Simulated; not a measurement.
**C₄H₇NO: a spread of methods and bases**

Aim: run C₄H₇NO under a spread of inputs, and see what each costs and gives.

Method: the settings change from run to run; program: unnamed code, Gaussian basis.

## (1) The geometry

An earlier PBE0-D4 in a triple-zeta def2 set relaxation fixed the geometry.

SMILES `C=C(C)C(N)=O`, 13 atoms, charge 0, spin multiplicity 1.

Atoms are counted from 1 here; the program's logs count them from 0.

Bond lengths: C1–C2 1.330 Å, C1–H7 1.084 Å, C1–H8 1.084 Å, C2–C3 1.491 Å, C2–C4 1.500 Å, C3–H9 1.090 Å, C3–H10 1.094 Å, C3–H11 1.092 Å, C4–N5 1.358 Å, C4–O6 1.215 Å, N5–H12 1.003 Å, N5–H13 1.005 Å. Angles: C2–C1–H7 121.1°, C2–C1–H8 122.1°, H7–C1–H8 116.8°, C1–C2–C3 123.8°, C1–C2–C4 121.4°, C3–C2–C4 114.7°, C2–C3–H9 111.2°, C2–C3–H10 110.9°, C2–C3–H11 109.8°, H9–C3–H10 108.9°, H9–C3–H11 109.6°, H10–C3–H11 106.4°, C2–C4–N5 116.3°, C2–C4–O6 121.3°, N5–C4–O6 122.4°, C4–N5–H12 120.9°, C4–N5–H13 117.3°, H12–N5–H13 118.8°.

## (2) revPBE/def2-TZVP

Set apart from the defaults: multiplicity 3, restricted open-shell orbitals, D4 dispersion, the search for lower states set to full.

in.yaml

```yaml
crystal:
  periodic: [false, false, false]
  atoms:
    - {symbol: C, position_ang: [0.137126, -1.038423, -1.103506]}
    - {symbol: C, position_ang: [0.153464, -0.359978, 0.040759]}
    - {symbol: C, position_ang: [0.963604, -0.756289, 1.228292]}
    - {symbol: C, position_ang: [-0.733662, 0.829892, 0.255591]}
    - {symbol: N, position_ang: [-1.023517, 1.570755, -0.845172]}
    - {symbol: O, position_ang: [-1.177118, 1.096474, 1.354612]}
    - {symbol: H, position_ang: [0.746685, -1.925390, -1.236675]}
    - {symbol: H, position_ang: [-0.509228, -0.761478, -1.928365]}
    - {symbol: H, position_ang: [1.524506, -1.670781, 1.035165]}
    - {symbol: H, position_ang: [1.663669, 0.037106, 1.505062]}
    - {symbol: H, position_ang: [0.308571, -0.903648, 2.089352]}
    - {symbol: H, position_ang: [-0.484468, 1.477853, -1.685738]}
    - {symbol: H, position_ang: [-1.569625, 2.403899, -0.709365]}
basis:
  gaussian: {orbitals: def2-TZVP}
magnetization: {spin_polarized: false, initial_magnetization: 2}
hamiltonian: {xc: {name: revPBE}, dispersion: d4}
scf: {lower_state_search: full}
output: {forces: true}
```

The run is started by

```
> dft run in.yaml --threads 4 --pin off --events-out ev --progress --plain --max-ram 10444MiB
```

Standard output:

```text
Functional definition: revPBE
  name "revPBE"
  cite "Zhang & Yang, Phys. Rev. Lett. 80, 890 (1998) doi:10.1103/PhysRevLett.80.890"
  cite "Perdew, Burke & Ernzerhof, Phys. Rev. Lett. 77, 3865 (1996) doi:10.1103/PhysRevLett.77.3865"
  parameter kappa = 1.245
  parameter beta = 0.06672455060314922
  exchange = pbe_x(kappa = kappa, mu = beta*pi^2/3)
  correlation = pbe_c(beta = beta)
1334 factors; their error is unknown
mean field evaluation 1: about -7776.4856 eV, gradient 8.9e1 eV
mean field evaluation 2: about -7708.3375 eV, gradient 1.7e2 eV
mean field evaluation 4: about -7788.9625 eV, gradient 5.3e1 eV
mean field evaluation 8: about -7794.2800 eV, gradient 2.3e1 eV
mean field evaluation 16: about -7796.0034 eV, gradient 2.6e-1 eV
mean field evaluation 32: about -7795.9413 eV, gradient 3.2e0 eV
mean field evaluation 64: about -7766.3284 eV, gradient 8.4e1 eV
mean field evaluation 96: about -7492.0860 eV, gradient 2.2e2 eV
mean field evaluation 128: about -7489.2930 eV, gradient 1.9e2 eV
mean field evaluation 160: about -7447.0068 eV, gradient 2.5e2 eV
mean field evaluation 192: about -7538.0706 eV, gradient 2.0e2 eV
mean field evaluation 224: about -7787.3990 eV, gradient 5.3e1 eV
mean field evaluation 256: about -7792.7249 eV, gradient 3.4e1 eV
mean field evaluation 288: about -7754.3102 eV, gradient 1.3e2 eV
mean field -7795.96868088 eV, -286.4965647248 hartree, gradient 2.2e-5 eV, S^2 2.000000; 14 other end points of the search recorded, 0 dependent functions left out
the calculation of the forces begins
reference -7795.96873365 eV, -286.4965666643 hartree; 24, 22 occupied and 204, 206 virtual orbitals, 1334 factors
Total energy: -7796.87701844 eV, -286.5299455145 hartree
Atom 0 at     0.137126    -1.038423    -1.103506 Å, force     0.108791    -3.634918    -6.023252 eV/Å
Atom 1 at     0.153464    -0.359978     0.040759 Å, force    -1.139365     4.670418     6.534926 eV/Å
Atom 2 at     0.963604    -0.756289     1.228292 Å, force    -0.457135    -0.337751    -0.196182 eV/Å
Atom 3 at    -0.733662     0.829892     0.255591 Å, force     3.015938    -1.797127    -2.769532 eV/Å
Atom 4 at    -1.023517     1.570755    -0.845172 Å, force    -0.788709     0.372717    -0.406043 eV/Å
Atom 5 at    -1.177118     1.096474     1.354612 Å, force    -1.304152     0.771279     3.152836 eV/Å
Atom 6 at     0.746685    -1.925390    -1.236675 Å, force     0.419179     0.080381    -0.277953 eV/Å
Atom 7 at    -0.509228    -0.761478    -1.928365 Å, force    -0.313326    -0.240524    -0.079166 eV/Å
Atom 8 at     1.524506    -1.670781     1.035165 Å, force     0.129075    -0.251999     0.013592 eV/Å
Atom 9 at     1.663669     0.037106     1.505062 Å, force     0.226861     0.269425     0.107869 eV/Å
Atom 10 at     0.308571    -0.903648     2.089352 Å, force     0.006784    -0.157846     0.368727 eV/Å
Atom 11 at    -0.484468     1.477853    -1.685738 Å, force     0.297411    -0.062173    -0.350062 eV/Å
Atom 12 at    -1.569625     2.403899    -0.709365 Å, force    -0.201353     0.318118    -0.075759 eV/Å
Dipole moment:     0.213242     0.069450    -0.463415 e Å
```

It took 31 s on 4 threads of Arm Neoverse V1, shared host; peak memory 0.71 GiB.

Largest force 8.113 eV/Å, dipole 2.47 D.

## (3) MP2/pcseg-2

Options: coordinates scaled by 1.25.

in.yaml

```yaml
crystal:
  periodic: [false, false, false]
  atoms:
    - {symbol: C, position_ang: [0.171408, -1.298029, -1.379383]}
    - {symbol: C, position_ang: [0.191830, -0.449973, 0.050948]}
    - {symbol: C, position_ang: [1.204505, -0.945362, 1.535365]}
    - {symbol: C, position_ang: [-0.917077, 1.037365, 0.319489]}
    - {symbol: N, position_ang: [-1.279396, 1.963444, -1.056465]}
    - {symbol: O, position_ang: [-1.471397, 1.370593, 1.693265]}
    - {symbol: H, position_ang: [0.933357, -2.406738, -1.545844]}
    - {symbol: H, position_ang: [-0.636534, -0.951847, -2.410456]}
    - {symbol: H, position_ang: [1.905633, -2.088476, 1.293956]}
    - {symbol: H, position_ang: [2.079586, 0.046383, 1.881327]}
    - {symbol: H, position_ang: [0.385713, -1.129560, 2.611690]}
    - {symbol: H, position_ang: [-0.605585, 1.847316, -2.107173]}
    - {symbol: H, position_ang: [-1.962031, 3.004873, -0.886706]}
basis:
  gaussian: {orbitals: pcseg-2}
hamiltonian: {xc: {name: HF}}
correlation: {method: mp2}
output: {forces: true}
```

Same command.

Standard output:

```text
Functional definition: HF
  name "HF"
  cite "Fock, Z. Phys. 61, 126 (1930) doi:10.1007/BF01340294"
  parent pbe
  exchange = exact_x
  correlation = 0
1621 factors; integrals over basis functions are off by at most 9.4e-4 eV
mean field evaluation 1: about -7729.9782 eV, gradient 5.0e1 eV
mean field evaluation 2: about -7730.1850 eV, gradient 5.0e1 eV
mean field evaluation 4: about -7736.7624 eV, gradient 8.4e0 eV
mean field evaluation 8: about -7737.0785 eV, gradient 1.1e0 eV
mean field evaluation 16: about -7737.0872 eV, gradient 1.9e-6 eV
mean field evaluation 32: about -7736.4776 eV, gradient 8.2e0 eV
mean field -7737.08716597 eV, -284.3327089634 hartree, gradient 1.9e-6 eV, S^2 0.000000; 1 other end points of the search recorded, 0 dependent functions left out; unrestricted orbitals would lower it
unrestricted determinant -7738.18885824 eV, -284.3731954077 hartree, S^2 1.4883
6 core orbitals not correlated: weight in the atoms' cores, before any rotation towards them, 1.000 or more for the frozen orbitals, at most 0.000 for the correlated occupied ones
reference -7737.08716597 eV, -284.3327089634 hartree; 17, 17 occupied and 255, 255 virtual orbitals, 1621 factors
second order -32.09640530 eV of doubles, -0.00000000 eV of singles
the calculation of the forces begins
Total energy: -7769.18357128 eV, -285.5122301026 hartree
Atom 0 at     0.171408    -1.298029    -1.379383 Å, force    -0.184817     1.145745     2.092729 eV/Å
Atom 1 at     0.191830    -0.449973     0.050948 Å, force    -0.220015    -1.472475    -2.152029 eV/Å
Atom 2 at     1.204505    -0.945362     1.535365 Å, force     0.199952     0.078653     0.772982 eV/Å
Atom 3 at    -0.917077     1.037365     0.319489 Å, force    -2.398885     2.288279     4.662552 eV/Å
Atom 4 at    -1.279396     1.963444    -1.056465 Å, force     0.577566     0.153179     0.993116 eV/Å
Atom 5 at    -1.471397     1.370593     1.693265 Å, force     4.186604    -2.475585   -10.662044 eV/Å
Atom 6 at     0.933357    -2.406738    -1.545844 Å, force    -2.606688     4.002143     0.811902 eV/Å
Atom 7 at    -0.636534    -0.951847    -2.410456 Å, force     2.793713    -1.055897     3.808890 eV/Å
Atom 8 at     1.905633    -2.088476     1.293956 Å, force    -2.521493     3.943245     0.617727 eV/Å
Atom 9 at     2.079586     0.046383     1.881327 Å, force    -3.074782    -3.324911    -1.405752 eV/Å
Atom 10 at     0.385713    -1.129560     2.611690 Å, force     2.669843     0.644147    -3.879536 eV/Å
Atom 11 at    -0.605585     1.847316    -2.107173 Å, force    -2.652023     0.551964     4.874670 eV/Å
Atom 12 at    -1.962031     3.004873    -0.886706 Å, force     3.231026    -4.478488    -0.535207 eV/Å
Dipole moment:     0.375085    -0.102668    -0.660898 e Å
```

Wall time 19 s (4 threads of Arm Neoverse V1, shared host); peak memory 0.8 GiB.

Largest force 11.719 eV/Å, dipole 3.68 D.

## (4) wB97X/aug-cc-pVDZ

Set apart from the defaults: unrestricted orbitals, the search for lower states set to full.

in.yaml

```yaml
crystal:
  periodic: [false, false, false]
  atoms:
    - {symbol: C, position_ang: [0.137126, -1.038423, -1.103506]}
    - {symbol: C, position_ang: [0.153464, -0.359978, 0.040759]}
    - {symbol: C, position_ang: [0.963604, -0.756289, 1.228292]}
    - {symbol: C, position_ang: [-0.733662, 0.829892, 0.255591]}
    - {symbol: N, position_ang: [-1.023517, 1.570755, -0.845172]}
    - {symbol: O, position_ang: [-1.177118, 1.096474, 1.354612]}
    - {symbol: H, position_ang: [0.746685, -1.925390, -1.236675]}
    - {symbol: H, position_ang: [-0.509228, -0.761478, -1.928365]}
    - {symbol: H, position_ang: [1.524506, -1.670781, 1.035165]}
    - {symbol: H, position_ang: [1.663669, 0.037106, 1.505062]}
    - {symbol: H, position_ang: [0.308571, -0.903648, 2.089352]}
    - {symbol: H, position_ang: [-0.484468, 1.477853, -1.685738]}
    - {symbol: H, position_ang: [-1.569625, 2.403899, -0.709365]}
basis:
  gaussian: {orbitals: aug-cc-pVDZ}
magnetization: {spin_polarized: true, initial_magnetization: 0}
hamiltonian: {xc: {name: wB97X}}
scf: {lower_state_search: full}
output: {forces: true}
```

Same command.

Standard output:

```text
Functional definition: wB97X
  name "wB97X"
  cite "Chai & Head-Gordon, J. Chem. Phys. 128, 084106 (2008) doi:10.1063/1.2834918"
  cite "Becke, J. Chem. Phys. 107, 8554 (1997) doi:10.1063/1.475007"
  parameter omega = 0.3/bohr
  parameter cx = 0.157706
  parameter cx1 = 0.726479
  parameter cx2 = 1.04760
  parameter cx3 = -5.70635
  parameter cx4 = 13.2794
  parameter css1 = -4.33879
  parameter css2 = 18.2308
  parameter css3 = -31.7430
  parameter css4 = 17.2901
  parameter cos1 = 2.37031
  parameter cos2 = -11.3995
  parameter cos3 = 6.58405
  parameter cos4 = -3.78132
  # The coefficients of nought are those of the uniform gas.
  exchange = spin_sum(e_x_unif_sr(omega)*poly(b97_u_x, 1 - cx, cx1, cx2, cx3, cx4)) + cx*exact_x_sr(omega)
      + exact_x_lr(omega)
  correlation = spin_sum(e_c_pw_same_spin*poly(b97_u_same, 1, css1, css2, css3, css4))
      + integral(e_c_pw_opposite_spin*poly(b97_u_opposite, 1, cos1, cos2, cos3, cos4))
1771 factors; their error is unknown
852 factors; integrals over basis functions are off by at most 3.0e-6 eV
mean field evaluation 1: about -7790.5116 eV, gradient 4.3e1 eV
mean field evaluation 2: about -7793.1070 eV, gradient 3.8e1 eV
mean field evaluation 4: about -7798.2301 eV, gradient 2.0e0 eV
mean field evaluation 8: about -7798.2524 eV, gradient 3.7e-2 eV
mean field evaluation 16: about -7798.2282 eV, gradient 1.2e-4 eV
mean field -7798.22821357 eV, -286.5796010199 hartree, gradient 3.0e-5 eV, S^2 0.000000; 0 other end points of the search recorded, 0 dependent functions left out
the calculation of the forces begins
reference -7798.22814067 eV, -286.5795983407 hartree; 23, 23 occupied and 178, 178 virtual orbitals, 1771 factors
Total energy: -7798.22814067 eV, -286.5795983407 hartree
Atom 0 at     0.137126    -1.038423    -1.103506 Å, force    -0.018307    -0.066223    -0.131415 eV/Å
Atom 1 at     0.153464    -0.359978     0.040759 Å, force     0.022317     0.022871     0.094786 eV/Å
Atom 2 at     0.963604    -0.756289     1.228292 Å, force     0.064128    -0.006705     0.117105 eV/Å
Atom 3 at    -0.733662     0.829892     0.255591 Å, force     0.177984    -0.164231    -0.253386 eV/Å
Atom 4 at    -1.023517     1.570755    -0.845172 Å, force    -0.114354     0.133507    -0.172853 eV/Å
Atom 5 at    -1.177118     1.096474     1.354612 Å, force    -0.238037     0.157450     0.552181 eV/Å
Atom 6 at     0.746685    -1.925390    -1.236675 Å, force     0.142888    -0.191233    -0.021212 eV/Å
Atom 7 at    -0.509228    -0.761478    -1.928365 Å, force    -0.148250     0.068971    -0.196869 eV/Å
Atom 8 at     1.524506    -1.670781     1.035165 Å, force     0.115090    -0.186655    -0.046159 eV/Å
Atom 9 at     1.663669     0.037106     1.505062 Å, force     0.123703     0.146876     0.038592 eV/Å
Atom 10 at     0.308571    -0.903648     2.089352 Å, force    -0.125696    -0.039738     0.152262 eV/Å
Atom 11 at    -0.484468     1.477853    -1.685738 Å, force     0.084327    -0.007479    -0.153068 eV/Å
Atom 12 at    -1.569625     2.403899    -0.709365 Å, force    -0.085792     0.132590     0.020037 eV/Å
Dipole moment:     0.287940    -0.013995    -0.669038 e Å
```

It took 17 s on 4 threads of Arm Neoverse V1, shared host; peak memory 1.1 GiB.

Largest force 0.622 eV/Å, dipole 3.50 D, ⟨S²⟩ 0.000.

## (5) wB97/def2-TZVPD

Edit in.yaml of step 4 so:

```diff
@@ -17,6 +17,3 @@
 basis:
-  gaussian: {orbitals: aug-cc-pVDZ}
-magnetization: {spin_polarized: true, initial_magnetization: 0}
-hamiltonian: {xc: {name: wB97X}}
-scf: {lower_state_search: full}
-output: {forces: true}
+  gaussian: {orbitals: def2-TZVPD}
+hamiltonian: {xc: {name: wB97}}
```

The command is unchanged.

Standard output:

```text
Functional definition: wB97
  name "wB97"
  cite "Chai & Head-Gordon, J. Chem. Phys. 128, 084106 (2008) doi:10.1063/1.2834918"
  cite "Becke, J. Chem. Phys. 107, 8554 (1997) doi:10.1063/1.475007"
  parameter omega = 0.4/bohr
  parameter cx1 = 1.13116
  parameter cx2 = -2.74915
  parameter cx3 = 12.0900
  parameter cx4 = -5.71642
  parameter css1 = -2.55352
  parameter css2 = 11.8926
  parameter css3 = -26.9452
  parameter css4 = 17.0927
  parameter cos1 = 3.99051
  parameter cos2 = -17.0066
  parameter cos3 = 1.07292
  parameter cos4 = 8.88211
  # The coefficients of nought are those of the uniform gas.
  exchange = spin_sum(e_x_unif_sr(omega)*poly(b97_u_x, 1, cx1, cx2, cx3, cx4)) + exact_x_lr(omega)
  correlation = spin_sum(e_c_pw_same_spin*poly(b97_u_same, 1, css1, css2, css3, css4))
      + integral(e_c_pw_opposite_spin*poly(b97_u_opposite, 1, cos1, cos2, cos3, cos4))
1416 factors; their error is unknown
669 factors; integrals over basis functions are off by at most 3.6e-5 eV
mean field evaluation 1: about -7794.3383 eV, gradient 5.9e1 eV
mean field evaluation 2: about -7795.9064 eV, gradient 5.6e1 eV
mean field evaluation 4: about -7800.8683 eV, gradient 2.9e0 eV
mean field evaluation 8: about -7800.8882 eV, gradient 6.1e-2 eV
mean field evaluation 16: about -7800.8417 eV, gradient 2.4e-4 eV
mean field -7800.84169637 eV, -286.6756447411 hartree, gradient 8.9e-5 eV, S^2 0.000000; 0 other end points of the search recorded, 0 dependent functions left out
reference -7800.84168218 eV, -286.6756442196 hartree; 23, 23 occupied and 265, 265 virtual orbitals, 1416 factors
Total energy: -7800.84168218 eV, -286.6756442196 hartree
```

Wall time 9.5 s (4 threads of Arm Neoverse V1, shared host); peak memory 0.76 GiB.

## (6) wB97X-V/def2-TZVPD

This run has a point charge of -1.00 e beside it.

Edit in.yaml of step 5 so:

```diff
@@ -17,3 +17,4 @@
 basis:
-  gaussian: {orbitals: def2-TZVPD}
-hamiltonian: {xc: {name: wB97}}
+  gaussian: {orbitals: def2-TZVPD, point_charges: [{charge: -1.00, position_ang: [4.288, -0.373, 0.201]}]}
+hamiltonian: {xc: {name: wB97X-V}}
+output: {forces: true}
```

Same command.

Standard output:

```text
Functional definition: wB97X-V
  name "wB97X-V"
  cite "Mardirossian & Head-Gordon, Phys. Chem. Chem. Phys. 16, 9904 (2014) doi:10.1039/C3CP54374A"
  cite "Becke, J. Chem. Phys. 107, 8554 (1997) doi:10.1063/1.475007"
  cite "Vydrov & Van Voorhis, J. Chem. Phys. 133, 244103 (2010) doi:10.1063/1.3521275"
  parameter omega = 0.3/bohr
  parameter cx = 0.167
  parameter cx1 = 0.603
  parameter cx2 = 1.194
  parameter css0 = 0.556
  parameter css1 = -0.257
  parameter cos0 = 1.219
  parameter cos1 = -1.850
  parameter b = 6.0
  parameter c = 0.01
  exchange = spin_sum(e_x_unif_sr(omega)*poly(b97_u_x, 1 - cx, cx1, cx2)) + cx*exact_x_sr(omega) + exact_x_lr(omega)
  correlation = spin_sum(e_c_pw_same_spin*poly(b97_u_same, css0, css1))
      + integral(e_c_pw_opposite_spin*poly(b97_u_opposite, cos0, cos1)) + vv10(b, c)
1416 factors; their error is unknown
525 factors; integrals over basis functions are off by at most 1.6e-5 eV
mean field evaluation 1: about -7793.1175 eV, gradient 6.1e1 eV
mean field evaluation 2: about -7794.6239 eV, gradient 5.9e1 eV
mean field evaluation 4: about -7800.1387 eV, gradient 2.9e0 eV
mean field evaluation 8: about -7800.1649 eV, gradient 5.8e-2 eV
mean field evaluation 16: about -7800.1484 eV, gradient 2.7e-4 eV
mean field -7800.14839802 eV, -286.6501664968 hartree, gradient 3.3e-5 eV, S^2 0.000000; 0 other end points of the search recorded, 0 dependent functions left out
the calculation of the forces begins
reference -7800.14839542 eV, -286.6501664012 hartree; 23, 23 occupied and 265, 265 virtual orbitals, 1416 factors
Total energy: -7800.14839542 eV, -286.6501664012 hartree
Atom 0 at     0.137126    -1.038423    -1.103506 Å, force    -0.111471    -0.044803    -0.005111 eV/Å
Atom 1 at     0.153464    -0.359978     0.040759 Å, force     0.027004    -0.169044     0.012859 eV/Å
Atom 2 at     0.963604    -0.756289     1.228292 Å, force     0.149047    -0.041988     0.258933 eV/Å
Atom 3 at    -0.733662     0.829892     0.255591 Å, force     0.327487    -0.396156    -0.074303 eV/Å
Atom 4 at    -1.023517     1.570755    -0.845172 Å, force    -0.277670     0.275568    -0.278710 eV/Å
Atom 5 at    -1.177118     1.096474     1.354612 Å, force    -0.341415     0.265131     0.309928 eV/Å
Atom 6 at     0.746685    -1.925390    -1.236675 Å, force     0.102139     0.044042     0.025104 eV/Å
Atom 7 at    -0.509228    -0.761478    -1.928365 Å, force    -0.049653     0.062026    -0.091964 eV/Å
Atom 8 at     1.524506    -1.670781     1.035165 Å, force     0.168186     0.144725    -0.047558 eV/Å
Atom 9 at     1.663669     0.037106     1.505062 Å, force     0.210161    -0.124029    -0.187363 eV/Å
Atom 10 at     0.308571    -0.903648     2.089352 Å, force    -0.156529    -0.034397     0.035805 eV/Å
Atom 11 at    -0.484468     1.477853    -1.685738 Å, force     0.120157    -0.024089    -0.016181 eV/Å
Atom 12 at    -1.569625     2.403899    -0.709365 Å, force     0.015992     0.064298     0.022533 eV/Å
Dipole moment:     0.644481    -0.056993    -0.645629 e Å
```

Wall time 14 s (4 threads of Arm Neoverse V1, shared host); peak memory 1.2 GiB.

Largest force 0.532 eV/Å, dipole 4.39 D.

## (7) revPBE0/6-31G

Set apart from the defaults: a point charge of 2.00 e beside it.

Edit in.yaml of step 6 so:

```diff
@@ -17,4 +17,3 @@
 basis:
-  gaussian: {orbitals: def2-TZVPD, point_charges: [{charge: -1.00, position_ang: [4.288, -0.373, 0.201]}]}
-hamiltonian: {xc: {name: wB97X-V}}
-output: {forces: true}
+  gaussian: {orbitals: 6-31G, point_charges: [{charge: 2.00, position_ang: [4.309, -0.269, 0.837]}]}
+hamiltonian: {xc: {name: revPBE0}}
```

The command is unchanged.

Standard output:

```text
Functional definition: revPBE0
  name "revPBE0"
  cite "Zhang & Yang, Phys. Rev. Lett. 80, 890 (1998) doi:10.1103/PhysRevLett.80.890"
  cite "Adamo & Barone, J. Chem. Phys. 110, 6158 (1999) doi:10.1063/1.478522"
  cite "Perdew, Burke & Ernzerhof, Phys. Rev. Lett. 77, 3865 (1996) doi:10.1103/PhysRevLett.77.3865"
  parameter a = 0.25
  parameter kappa = 1.245
  parameter beta = 0.06672455060314922
  exchange = (1 - a)*pbe_x(kappa = kappa, mu = beta*pi^2/3) + a*exact_x
  correlation = pbe_c(beta = beta)
939 factors; integrals over basis functions are off by at most 2.2e-4 eV
mean field evaluation 1: about -7786.1878 eV, gradient 5.8e1 eV
mean field evaluation 2: about -7781.5018 eV, gradient 7.7e1 eV
mean field evaluation 4: about -7793.3657 eV, gradient 3.2e0 eV
mean field evaluation 8: about -7793.7007 eV, gradient 2.6e-1 eV
mean field evaluation 16: about -7793.7009 eV, gradient 9.1e-5 eV
mean field -7793.70091411 eV, -286.4132258334 hartree, gradient 2.5e-5 eV, S^2 0.000000; 0 other end points of the search recorded, 0 dependent functions left out
reference -7793.70093761 eV, -286.4132266968 hartree; 23, 23 occupied and 45, 45 virtual orbitals, 939 factors
Total energy: -7793.70093761 eV, -286.4132266968 hartree
```

It took 0.85 s on 4 threads of Arm Neoverse V1, shared host.

(Continued in part 2 of 2.)
